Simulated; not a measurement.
# AlBH (quartet): one geometry, many settings at distance Al2–H3 = 1.720 Å

Aim: run AlBH (quartet) at one geometry under a spread of methods and options, and see what each costs and gives.

Program: an electronic-structure code, Gaussian basis. Level of theory: the settings change from run to run. These are calculated values, not measurements.

21 further runs of the same task are left out: 2 for a mislabelled method, 16 that didn't finish, 3 set aside as unsound or not needed.

## Step 1: What is computed

The geometry derives from a PBE0/def2-TZVP stationary point (not a proven minimum). One bond is set to the value named and the two fragments are kept rigid.

3 atoms, charge 0, spin multiplicity 4.

Atoms are counted from 1 here; the program's logs count them from 0.

Bond lengths: B1–Al2 1.937 Å, Al2–H3 1.720 Å. Angles: B1–Al2–H3 180.0°.

## Step 2: CASCI(3,4)/6-31G*

Contents of in.yaml:

```yaml
crystal:
  periodic: [false, false, false]
  atoms:
    - {symbol: B, position_ang: [0.000000, 0.000000, 1.864667]}
    - {symbol: Al, position_ang: [0.000000, 0.000000, -0.072333]}
    - {symbol: H, position_ang: [0.000000, 0.000000, -1.792333]}
basis:
  gaussian: {orbitals: "6-31G*"}
magnetization: {spin_polarized: false, initial_magnetization: 3}
hamiltonian: {pseudopotentials: {relativity: scalar}}
correlation: {active_space: {window: {electrons: 3, orbitals: 4}, fixed_orbitals: true}}
```

The run is started by

```sh
$ dft run in.yaml --threads 1 --pin off --events-out ev --progress --plain --max-ram 2393MiB
```

Output:

```text
Functional definition: HF
  name "HF"
  cite "Fock, Z. Phys. 61, 126 (1930) doi:10.1007/BF01340294"
  parent pbe
  exchange = exact_x
  correlation = 0
336 factors; integrals over basis functions are off by at most 1.1e-3 eV
mean field evaluation 1: about -7274.9199 eV, gradient 7.2e0 eV
mean field evaluation 2: about -7274.9336 eV, gradient 7.2e0 eV
mean field evaluation 4: about -7276.3036 eV, gradient 2.2e0 eV
mean field evaluation 8: about -7276.4750 eV, gradient 4.5e-1 eV
mean field evaluation 16: about -7276.4829 eV, gradient 2.4e-6 eV
mean field -7276.48290517 eV, -267.4058145878 hartree, gradient 2.4e-6 eV, S^2 3.750000; 2 other end points of the search recorded, 0 dependent functions left out
reference -7276.48290517 eV, -267.4058145878 hartree; 11, 8 occupied and 25, 28 virtual orbitals, 336 factors
state -7276.48290517 eV, -267.4058145878 hartree
Total energy: -7276.48290517 eV, -267.4058145878 hartree
Relativity: scalar
```

It took 0.24 s on 1 thread of Arm Neoverse V1, shared host.

From the report: 2 determinants; active occupations 1.00, 1.00, 1.00, 0.00. With so small a space the active step adds no correlation: the energy is the mean field's.

## Step 3: CASSCF(7,5)/def2-SVP

Contents of in.yaml:

```yaml
crystal:
  periodic: [false, false, false]
  atoms:
    - {symbol: B, position_ang: [0.000000, 0.000000, 1.864667]}
    - {symbol: Al, position_ang: [0.000000, 0.000000, -0.072333]}
    - {symbol: H, position_ang: [0.000000, 0.000000, -1.792333]}
basis:
  gaussian: {orbitals: def2-SVP}
magnetization: {spin_polarized: false, initial_magnetization: 3}
correlation: {active_space: {window: {electrons: 7, orbitals: 5}}}
accuracy: high
```

The command is unchanged.

Output:

```text
Functional definition: HF
  name "HF"
  cite "Fock, Z. Phys. 61, 126 (1930) doi:10.1007/BF01340294"
  parent pbe
  exchange = exact_x
  correlation = 0
671 factors; integrals over basis functions are off by at most 3.7e-9 eV
mean field evaluation 1: about -7261.7967 eV, gradient 7.7e0 eV
mean field evaluation 2: about -7261.8269 eV, gradient 7.8e0 eV
mean field evaluation 4: about -7263.1946 eV, gradient 2.0e0 eV
mean field evaluation 8: about -7263.3083 eV, gradient 5.3e-1 eV
mean field evaluation 16: about -7263.3144 eV, gradient 2.8e-6 eV
mean field -7263.31439568 eV, -266.9218807897 hartree, gradient 7.3e-8 eV, S^2 3.750000; 0 other end points of the search recorded, 0 dependent functions left out
reference -7263.31439568 eV, -266.9218807897 hartree; 11, 8 occupied and 26, 29 virtual orbitals, 671 factors
state -7263.31449120 eV, -266.9218843001 hartree
Total energy: -7263.31449120 eV, -266.9218843001 hartree
```

Wall time 1.9 s (1 thread of Arm Neoverse V1, shared host).

From the report: 10 determinants; active occupations 2.00, 2.00, 1.00, 1.00, 1.00.

## Step 4: BCCD(T) on UHF/6-31G*

Contents of in.yaml:

```yaml
crystal:
  periodic: [false, false, false]
  atoms:
    - {symbol: B, position_ang: [0.000000, 0.000000, 1.864667]}
    - {symbol: Al, position_ang: [0.000000, 0.000000, -0.072333]}
    - {symbol: H, position_ang: [0.000000, 0.000000, -1.792333]}
basis:
  gaussian: {orbitals: "6-31G*"}
magnetization: {spin_polarized: true, initial_magnetization: 3}
correlation: {method: bccd_t, electrons: valence}
```

Same command.

Output:

```text
Functional definition: HF
  name "HF"
  cite "Fock, Z. Phys. 61, 126 (1930) doi:10.1007/BF01340294"
  parent pbe
  exchange = exact_x
  correlation = 0
336 factors; integrals over basis functions are off by at most 1.1e-3 eV
mean field evaluation 1: about -7264.2444 eV, gradient 6.5e0 eV
mean field evaluation 2: about -7264.2617 eV, gradient 6.5e0 eV
mean field evaluation 4: about -7265.4502 eV, gradient 1.6e0 eV
mean field evaluation 8: about -7265.5686 eV, gradient 3.5e-1 eV
mean field evaluation 16: about -7265.5754 eV, gradient 2.6e-6 eV
mean field evaluation 32: about -7265.5750 eV, gradient 1.0e-1 eV
mean field evaluation 64: about -7262.5903 eV, gradient 6.6e-2 eV
mean field evaluation 96: about -7262.5904 eV, gradient 8.1e-3 eV
mean field evaluation 128: about -7262.8803 eV, gradient 3.0e-3 eV
mean field -7265.57535088 eV, -267.0049693611 hartree, gradient 2.6e-6 eV, S^2 3.758554; 6 other end points of the search recorded, 0 dependent functions left out
determinant -7265.57535088 eV, -267.0049693611 hartree, with singles and doubles -7268.59411553 eV, -267.1159069157 hartree
determinant -7262.88028740 eV, -266.9059276050 hartree, with singles and doubles -7265.54221201 eV, -267.0037515298 hartree
determinant -7262.59043870 eV, -266.8952758616 hartree, with singles and doubles -7265.52071258 eV, -267.0029614406 hartree
6 core orbitals not correlated: weight in the atoms' cores, before any rotation towards them, 1.000 or more for the frozen orbitals, at most 0.000 for the correlated occupied ones
reference -7265.57535088 eV, -267.0049693611 hartree; 5, 2 occupied and 25, 28 virtual orbitals, 336 factors
second order -2.32982024 eV of doubles, -0.00000000 eV of singles
cycle   1  -3.01225813 eV  change    6.5e-3 eV  update   7.7e-3
cycle   2  -3.01103121 eV  change    1.2e-3 eV  update   2.4e-3
cycle   3  -3.00991476 eV  change    1.1e-3 eV  update   1.5e-3
cycle   4  -3.01024676 eV  change   -3.3e-4 eV  update   7.7e-4
cycle   5  -3.01065739 eV  change   -4.1e-4 eV  update   3.5e-4
cycle   6  -3.01072985 eV  change   -7.2e-5 eV  update   1.2e-4
cycle   7  -3.01076762 eV  change   -3.8e-5 eV  update   4.1e-5
cycle   8  -3.01077198 eV  change   -4.4e-6 eV  update   1.6e-5
cycle   9  -3.01077012 eV  change    1.9e-6 eV  update   7.7e-6
perturbative correction -0.14356339 eV, -0.0052758572 hartree
Total energy: -7268.72968439 eV, -267.1208889794 hartree
```

It took 1.2 s on 1 thread of Arm Neoverse V1, shared host.

From the report: ⟨S²⟩ of the determinant 3.759 (pure quartet: 3.75); correlation -3.1543 eV; largest double amplitude 0.09.

## Step 5: BCCD on UHF/6-31G*

Edit in.yaml of step 4 so:

```diff
@@ -9,2 +9,3 @@
 magnetization: {spin_polarized: true, initial_magnetization: 3}
-correlation: {method: bccd_t, electrons: valence}
+correlation: {method: bccd, electrons: all}
+output: {forces: true}
```

Same command.

Output:

```text
Functional definition: HF
  name "HF"
  cite "Fock, Z. Phys. 61, 126 (1930) doi:10.1007/BF01340294"
  parent pbe
  exchange = exact_x
  correlation = 0
336 factors; integrals over basis functions are off by at most 1.1e-3 eV
mean field evaluation 1: about -7264.2444 eV, gradient 6.5e0 eV
mean field evaluation 2: about -7264.2617 eV, gradient 6.5e0 eV
mean field evaluation 4: about -7265.4502 eV, gradient 1.6e0 eV
mean field evaluation 8: about -7265.5686 eV, gradient 3.5e-1 eV
mean field evaluation 16: about -7265.5754 eV, gradient 2.6e-6 eV
mean field evaluation 32: about -7265.5750 eV, gradient 1.0e-1 eV
mean field evaluation 64: about -7262.5903 eV, gradient 6.6e-2 eV
mean field evaluation 96: about -7262.5904 eV, gradient 8.1e-3 eV
mean field evaluation 128: about -7262.8803 eV, gradient 3.0e-3 eV
mean field -7265.57535088 eV, -267.0049693611 hartree, gradient 2.6e-6 eV, S^2 3.758554; 6 other end points of the search recorded, 0 dependent functions left out
determinant -7265.57535088 eV, -267.0049693611 hartree, with singles and doubles -7268.95292507 eV, -267.1290929230 hartree
determinant -7262.88028740 eV, -266.9059276050 hartree, with singles and doubles -7265.89972137 eV, -267.0168897568 hartree
determinant -7262.59043870 eV, -266.8952758616 hartree, with singles and doubles -7265.88510645 eV, -267.0163526681 hartree
reference -7265.57535088 eV, -267.0049693611 hartree; 11, 8 occupied and 25, 28 virtual orbitals, 336 factors
second order -2.69014215 eV of doubles, -0.00000000 eV of singles
cycle   1  -3.37037530 eV  change    7.2e-3 eV  update   7.5e-3
cycle   2  -3.36946900 eV  change    9.1e-4 eV  update   2.4e-3
cycle   3  -3.36830474 eV  change    1.2e-3 eV  update   1.5e-3
cycle   4  -3.36859738 eV  change   -2.9e-4 eV  update   7.7e-4
cycle   5  -3.36902274 eV  change   -4.3e-4 eV  update   3.5e-4
cycle   6  -3.36908835 eV  change   -6.6e-5 eV  update   1.2e-4
cycle   7  -3.36912418 eV  change   -3.6e-5 eV  update   4.1e-5
cycle   8  -3.36912820 eV  change   -4.0e-6 eV  update   1.6e-5
cycle   9  -3.36912642 eV  change    1.8e-6 eV  update   7.7e-6
cycle  10  -3.36912560 eV  change    8.2e-7 eV  update   3.6e-6
cycle  11  -3.36912551 eV  change    9.0e-8 eV  update   1.6e-6
cycle  12  -3.36912584 eV  change   -3.2e-7 eV  update   5.6e-7
the calculation of the forces begins
Total energy: -7268.94447672 eV, -267.1287824518 hartree
Atom 0 at     0.000000     0.000000     1.864667 Å, force    -0.000000     0.000000    -0.043629 eV/Å
Atom 1 at     0.000000     0.000000    -0.072333 Å, force     0.000000     0.000000    -1.356426 eV/Å
Atom 2 at     0.000000     0.000000    -1.792333 Å, force     0.000000     0.000000     1.400055 eV/Å
Dipole moment:     0.000000     0.000000    -0.339384 e Å
```

Run time: 5 s. Hardware: 1 thread of Arm Neoverse V1, shared host.

From the report: ⟨S²⟩ of the determinant 3.759 (pure quartet: 3.75); correlation -3.3691 eV; largest double amplitude 0.09.

## Step 6: CCSDT(Q) on UHF/6-31G

Edit in.yaml of step 5 so:

```diff
@@ -7,5 +7,6 @@
 basis:
-  gaussian: {orbitals: "6-31G*"}
+  gaussian: {orbitals: 6-31G}
 magnetization: {spin_polarized: true, initial_magnetization: 3}
-correlation: {method: bccd, electrons: all}
-output: {forces: true}
+hamiltonian: {pseudopotentials: {relativity: none}}
+correlation: {method: ccsdt_q, electrons: all}
+accuracy: high
```

Same command.

Output:

```text
Functional definition: HF
  name "HF"
  cite "Fock, Z. Phys. 61, 126 (1930) doi:10.1007/BF01340294"
  parent pbe
  exchange = exact_x
  correlation = 0
520 factors; integrals over basis functions are off by at most 2.9e-9 eV
mean field evaluation 1: about -7263.7235 eV, gradient 6.0e0 eV
mean field evaluation 2: about -7263.7309 eV, gradient 6.0e0 eV
mean field evaluation 4: about -7264.9244 eV, gradient 1.7e0 eV
mean field evaluation 8: about -7265.0531 eV, gradient 2.4e-1 eV
mean field evaluation 16: about -7265.0564 eV, gradient 2.4e-8 eV
mean field evaluation 32: about -7265.0564 eV, gradient 2.4e-8 eV
mean field evaluation 64: about -7262.4201 eV, gradient 1.2e-2 eV
mean field evaluation 96: about -7261.8006 eV, gradient 1.2e0 eV
mean field -7265.05643374 eV, -266.9858995080 hartree, gradient 2.4e-8 eV, S^2 3.754789; 5 other end points of the search recorded, 0 dependent functions left out
determinant -7265.05643374 eV, -266.9858995080 hartree, with singles and doubles -7267.38926934 eV, -267.0716296349 hartree
determinant -7262.42014298 eV, -266.8890176092 hartree, with singles and doubles -7264.28095004 eV, -266.9574010073 hartree
determinant -7261.88863543 eV, -266.8694850671 hartree, with singles and doubles -7264.03884744 eV, -266.9485039009 hartree
reference -7265.05643374 eV, -266.9858995080 hartree; 11, 8 occupied and 13, 16 virtual orbitals, 520 factors
second order -1.72124002 eV of doubles, -0.00000000 eV of singles
cycle   1  -2.08286790 eV  change   -3.6e-1 eV  update   7.3e-2
cycle   2  -2.36985101 eV  change   -2.9e-1 eV  update   3.9e-2
cycle   3  -2.41464651 eV  change   -4.5e-2 eV  update   1.6e-2
cycle   4  -2.42762578 eV  change   -1.3e-2 eV  update   8.4e-3
cycle   5  -2.43283486 eV  change   -5.2e-3 eV  update   3.3e-3
cycle   6  -2.43176723 eV  change    1.1e-3 eV  update   1.6e-3
cycle   7  -2.43155889 eV  change    2.1e-4 eV  update   8.1e-4
cycle   8  -2.43212861 eV  change   -5.7e-4 eV  update   3.9e-4
cycle   9  -2.43218016 eV  change   -5.2e-5 eV  update   2.2e-4
cycle  10  -2.43210855 eV  change    7.2e-5 eV  update   1.0e-4
cycle  11  -2.43211136 eV  change   -2.8e-6 eV  update   5.3e-5
cycle  12  -2.43213187 eV  change   -2.1e-5 eV  update   2.2e-5
cycle  13  -2.43214650 eV  change   -1.5e-5 eV  update   9.4e-6
cycle  14  -2.43214326 eV  change    3.2e-6 eV  update   5.0e-6
cycle  15  -2.43213878 eV  change    4.5e-6 eV  update   2.3e-6
cycle  16  -2.43213788 eV  change    9.0e-7 eV  update   1.1e-6
cycle  17  -2.43213794 eV  change   -5.9e-8 eV  update   5.4e-7
cycle  18  -2.43213829 eV  change   -3.5e-7 eV  update   2.7e-7
cycle  19  -2.43213824 eV  change    4.9e-8 eV  update   1.4e-7
cycle  20  -2.43213811 eV  change    1.2e-7 eV  update   7.3e-8
cycle  21  -2.43213811 eV  change    4.2e-9 eV  update   4.5e-8
cycle  22  -2.43213811 eV  change   7.7e-11 eV  update   2.8e-8
cycle  23  -2.43213810 eV  change    6.9e-9 eV  update   2.2e-8
cycle  24  -2.43213809 eV  change    7.9e-9 eV  update   1.4e-8
cycle  25  -2.43213809 eV  change    6.9e-9 eV  update   7.9e-9
cycle  26  -2.43213809 eV  change    2.0e-9 eV  update   4.1e-9
cycle  27  -2.43213809 eV  change  -3.9e-10 eV  update   2.2e-9
perturbative correction -0.00667531 eV, -0.0002453133 hartree
Total energy: -7267.49524714 eV, -267.0755242473 hartree
```

It took 15 s on 1 thread of Arm Neoverse V1, shared host; peak memory 0.42 GiB.

From the report: ⟨S²⟩ of the determinant 3.755 (pure quartet: 3.75); correlation -2.4388 eV; T1 0.017; largest double amplitude 0.11.

## Step 7: All runs side by side

| level | correlated | functions | energy (eV) | time |
| --- | --- | --- | --- | --- |
| CASCI(3,4)/6-31G* (relativity set) |  | 36 | -7276.4829 | 0.24 s |
| CASSCF(7,5)/def2-SVP |  | 37 | -7263.3145 | 1.9 s |
| BCCD(T) on UHF/6-31G* | valence | 36 | -7268.7297 | 1.2 s |
| BCCD on UHF/6-31G* | all | 36 | -7268.9445 | 5 s |
| CCSDT(Q) on UHF/6-31G | all | 24 | -7267.4952 | 15 s |

## Step 8: Outcome

| quantity | value |
| --- | --- |
| runs | 5 |
| quickest | CASCI(3,4)/6-31G* (relativity set), 0.24 s |
| slowest | CCSDT(Q) on UHF/6-31G, 15 s |

In words: Total energies in different bases, with other cores or another treatment of relativity can't be set against each other. CCSDT(Q) on UHF/6-31G took 60 times as long as CASCI(3,4)/6-31G* (relativity set); the jobs differ in more than the method.
